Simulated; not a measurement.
# PH2O4−: one molecule under many settings, part 2 of 2

Gaussian basis; the settings change from run to run.

## 9. CCSD/x2c-TZVPPall

Options: multiplicity 3, the search for lower states set to off.

in.yaml reads:

```yaml
crystal:
  periodic: [false, false, false]
  atoms:
    - {symbol: O, position_ang: [0.345975, -1.629065, 0.428378]}
    - {symbol: P, position_ang: [-0.184046, -0.355474, -0.124756]}
    - {symbol: O, position_ang: [-1.313210, -0.239257, -1.084126]}
    - {symbol: O, position_ang: [-0.554255, 0.619260, 1.151289]}
    - {symbol: O, position_ang: [1.102304, 0.439358, -0.779742]}
    - {symbol: H, position_ang: [-1.274830, 1.174933, 0.842305]}
    - {symbol: H, position_ang: [1.878051, -0.009745, -0.433337]}
basis:
  gaussian: {orbitals: x2c-TZVPPall}
total_charge: -1
magnetization: {spin_polarized: true, initial_magnetization: 2}
hamiltonian: {xc: {name: HF}}
correlation: {method: ccsd}
scf: {lower_state_search: off}
```

The run is started by

```bash
> dft run in.yaml --threads 2 --pin off --events-out ev --progress --plain --max-ram 32768MiB --backend cuda --devices 0, --max-vram 18GiB
```

The program printed:

```text
Functional definition: HF
  name "HF"
  cite "Fock, Z. Phys. 61, 126 (1930) doi:10.1007/BF01340294"
  parent pbe
  exchange = exact_x
  correlation = 0
these checks for a lower state are left out or cut short: stability, starts, cluster_reference, orbital_swaps, neighbouring_geometries, increment
1233 factors; integrals over basis functions are off by at most 6.8e-4 eV
mean field evaluation 1: about -17476.0892 eV, gradient 3.2e1 eV
mean field evaluation 2: about -17476.1197 eV, gradient 3.2e1 eV
mean field evaluation 4: about -17480.3049 eV, gradient 4.4e0 eV
mean field evaluation 8: about -17480.4686 eV, gradient 1.7e-1 eV
mean field evaluation 16: about -17481.0470 eV, gradient 2.6e0 eV
a density is far from that of the atoms, so the factors are made again for it
1246 factors; integrals over basis functions are off by at most 6.8e-4 eV
mean field evaluation 32: about -17482.1436 eV, gradient 1.5e-6 eV
mean field -17482.14358153 eV, -642.4569267989 hartree, gradient 1.6e-6 eV, S^2 2.008791; 1 other end points of the search recorded, 0 dependent functions left out
9 core orbitals not correlated: weight in the atoms' cores, before any rotation towards them, 1.000 or more for the frozen orbitals, at most 0.000 for the correlated occupied ones
reference -17482.14358153 eV, -642.4569267989 hartree; 17, 15 occupied and 168, 170 virtual orbitals, 1246 factors
second order -29.06920730 eV of doubles, -0.00000000 eV of singles
cycle   1  -28.45790308 eV  change    6.1e-1 eV  update   1.5e-1
cycle   2  -29.20662532 eV  change   -7.5e-1 eV  update   5.0e-2
cycle   3  -29.38178426 eV  change   -1.8e-1 eV  update   4.8e-2
cycle   4  -29.43706768 eV  change   -5.5e-2 eV  update   3.3e-2
cycle   5  -29.44306538 eV  change   -6.0e-3 eV  update   3.0e-2
cycle   6  -29.51468372 eV  change   -7.2e-2 eV  update   2.3e-2
cycle   7  -29.53489819 eV  change   -2.0e-2 eV  update   1.5e-2
cycle   8  -29.55427216 eV  change   -1.9e-2 eV  update   1.2e-2
cycle   9  -29.56302046 eV  change   -8.7e-3 eV  update   8.8e-3
cycle  10  -29.57021262 eV  change   -7.2e-3 eV  update   6.5e-3
cycle  11  -29.56999156 eV  change    2.2e-4 eV  update   5.0e-3
cycle  12  -29.58184601 eV  change   -1.2e-2 eV  update   4.2e-3
cycle  13  -29.58082347 eV  change    1.0e-3 eV  update   3.5e-3
cycle  14  -29.58553302 eV  change   -4.7e-3 eV  update   2.9e-3
cycle  15  -29.58588542 eV  change   -3.5e-4 eV  update   2.4e-3
cycle  16  -29.58629968 eV  change   -4.1e-4 eV  update   2.1e-3
cycle  17  -29.58614351 eV  change    1.6e-4 eV  update   2.0e-3
cycle  18  -29.58813498 eV  change   -2.0e-3 eV  update   1.9e-3
cycle  19  -29.58773120 eV  change    4.0e-4 eV  update   1.9e-3
cycle  20  -29.58783380 eV  change   -1.0e-4 eV  update   1.8e-3
cycle  21  -29.58740854 eV  change    4.3e-4 eV  update   1.7e-3
cycle  22  -29.58733698 eV  change    7.2e-5 eV  update   1.6e-3
cycle  23  -29.58613362 eV  change    1.2e-3 eV  update   1.6e-3
cycle  24  -29.58623009 eV  change   -9.6e-5 eV  update   1.6e-3
cycle  25  -29.58623454 eV  change   -4.4e-6 eV  update   1.6e-3
cycle  26  -29.58644429 eV  change   -2.1e-4 eV  update   1.6e-3
cycle  27  -29.58701721 eV  change   -5.7e-4 eV  update   1.6e-3
cycle  28  -29.58678912 eV  change    2.3e-4 eV  update   1.6e-3
cycle  29  -29.58748343 eV  change   -6.9e-4 eV  update   1.5e-3
cycle  30  -29.58900490 eV  change   -1.5e-3 eV  update   1.4e-3
cycle  31  -29.59082204 eV  change   -1.8e-3 eV  update   1.2e-3
cycle  32  -29.59188333 eV  change   -1.1e-3 eV  update   9.0e-4
cycle  33  -29.59314800 eV  change   -1.3e-3 eV  update   7.7e-4
cycle  34  -29.59324352 eV  change   -9.6e-5 eV  update   6.0e-4
cycle  35  -29.59369231 eV  change   -4.5e-4 eV  update   4.7e-4
cycle  36  -29.59422409 eV  change   -5.3e-4 eV  update   3.3e-4
cycle  37  -29.59407693 eV  change    1.5e-4 eV  update   2.5e-4
cycle  38  -29.59431666 eV  change   -2.4e-4 eV  update   1.6e-4
cycle  39  -29.59447886 eV  change   -1.6e-4 eV  update   1.0e-4
cycle  40  -29.59445233 eV  change    2.7e-5 eV  update   5.4e-5
cycle  41  -29.59450813 eV  change   -5.6e-5 eV  update   3.7e-5
cycle  42  -29.59448257 eV  change    2.6e-5 eV  update   2.3e-5
Total energy: -17511.73806410 eV, -643.5445039735 hartree
Relativity: scalar
Checks for a lower state left out: stability, starts, cluster_reference, orbital_swaps, neighbouring_geometries, increment
```

It took 30 s on 1 × H100 (card shared with other runs) with 2 threads of AMD EPYC 7R13, shared host; peak host memory 0.79 GiB.


## 10. r2SCAN0/aug-cc-pVDZ

Changes to in.yaml since step 9:

```diff
@@ -11,7 +11,5 @@
 basis:
-  gaussian: {orbitals: x2c-TZVPPall}
+  gaussian: {orbitals: aug-cc-pVDZ}
 total_charge: -1
-magnetization: {spin_polarized: true, initial_magnetization: 2}
-hamiltonian: {xc: {name: HF}}
-correlation: {method: ccsd}
-scf: {lower_state_search: off}
+hamiltonian: {xc: {name: r2SCAN0}}
+output: {forces: true}
```

The run is started by

```bash
> dft run in.yaml --threads 2 --pin off --events-out ev --progress --plain --max-ram 32768MiB --backend cpu
```

The program printed:

```text
Functional definition: r2SCAN0
  name "r2SCAN0"
  cite "Bursch, Neugebauer, Ehlert & Grimme, J. Chem. Phys. 156, 134105 (2022) doi:10.1063/5.0086040"
  cite "Furness, Kaplan, Ning, Perdew & Sun, J. Phys. Chem. Lett. 11, 8208 (2020) doi:10.1021/acs.jpclett.0c02405"
  cite "Furness, Kaplan, Ning, Perdew & Sun, J. Phys. Chem. Lett. 11, 9248 (2020) doi:10.1021/acs.jpclett.0c03077"
  parent r2scan
  parameter a = 0.25
  parameter k0 = 0.174
  parameter k1 = 0.065
  parameter a1 = 4.9479
  exchange = (1 - a)*r2scan_x(k0 = k0, k1 = k1, a1 = a1) + a*exact_x
  correlation = r2scan_c
1193 factors; their error is unknown
mean field evaluation 1: about -17502.6908 eV, gradient 6.1e1 eV
mean field evaluation 2: about -17495.8921 eV, gradient 8.7e1 eV
mean field evaluation 4: about -17509.0317 eV, gradient 2.4e0 eV
mean field evaluation 8: about -17509.0468 eV, gradient 5.6e-2 eV
mean field evaluation 16: about -17509.1283 eV, gradient 5.8e-6 eV
mean field -17509.12830313 eV, -643.4485970265 hartree, gradient 5.8e-6 eV, S^2 0.000000; 0 other end points of the search recorded, 0 dependent functions left out
the calculation of the forces begins
reference -17509.12831482 eV, -643.4485974561 hartree; 25, 25 occupied and 112, 112 virtual orbitals, 1193 factors
Total energy: -17509.12831482 eV, -643.4485974561 hartree
Atom 0 at     0.345975    -1.629065     0.428378 Å, force     0.668212    -1.382491     0.668083 eV/Å
Atom 1 at    -0.184046    -0.355474    -0.124756 Å, force     0.063226     0.121824     0.042482 eV/Å
Atom 2 at    -1.313210    -0.239257    -1.084126 Å, force    -1.265435     0.229458    -1.072517 eV/Å
Atom 3 at    -0.554255     0.619260     1.151289 Å, force    -0.302351     0.660593     0.603871 eV/Å
Atom 4 at     1.102304     0.439358    -0.779742 Å, force     0.835312     0.368759    -0.242445 eV/Å
Atom 5 at    -1.274830     1.174933     0.842305 Å, force     0.131090    -0.090396     0.067620 eV/Å
Atom 6 at     1.878051    -0.009745    -0.433337 Å, force    -0.130054     0.092252    -0.067094 eV/Å
Dipole moment:     0.280845     0.542547     0.190444 e Å
```

Wall time 5.5 s (2 threads of AMD EPYC 7R13, shared host).

Largest force 1.675 eV/Å.

## 11. The runs in one table

| level | charge | multiplicity | geometry | functions | energy (eV) | time |
| --- | --- | --- | --- | --- | --- | --- |
| r2SCANh/def2-SVPD | -1 | 1 | relaxed | 132 | -17500.448 | 12 s |
| wPBEh/cc-pVTZ | -2 | 2 | relaxed | 182 | -17500.164 | 46 s |
| rPW86-PBE/cc-pVTZ-DK | -1 | 1 | shaken | 182 | -17563.210 | 7 s |
| PBE-QIDH/aug-pcseg-2 | 0 | 2 | scaled | 280 | -17488.819 | 27 s |
| B2PLYP/def2-mTZVPP | -1 | 1 | shaken | 133 | -17507.002 | 3.8 s |
| B97/x2c-TZVPPall | -1 | 1 | shaken | 194 | -17540.388 | 10 s |
| LC-wPBE/6-31G | -1 | 1 | scaled | 53 | -17493.241 | 2.6 s |
| CCSD/x2c-TZVPPall | -1 | 3 | relaxed | 194 | -17511.738 | 30 s |
| r2SCAN0/aug-cc-pVDZ | -1 | 1 | relaxed | 137 | -17509.128 | 5.5 s |

## 12. Results

The summary covers parts 1 to 2.

```
                                         quantity                 value
                                             runs                     9
                                         quickest  LC-wPBE/6-31G, 2.6 s
                                          slowest   wPBEh/cc-pVTZ, 46 s
spread of total energies, same state and geometry                8.7 eV
```

Run time spans a factor of 17, from LC-wPBE/6-31G to wPBEh/cc-pVTZ. The jobs differ in tasks and options as well as level. At the PBE0-D4/def2-TZVPD geometry and in the same state, runs without warnings or point charges leave forces up to 1.67 eV/Å (r2SCAN0/aug-cc-pVDZ), against 28.8 eV/Å where the atoms were moved.
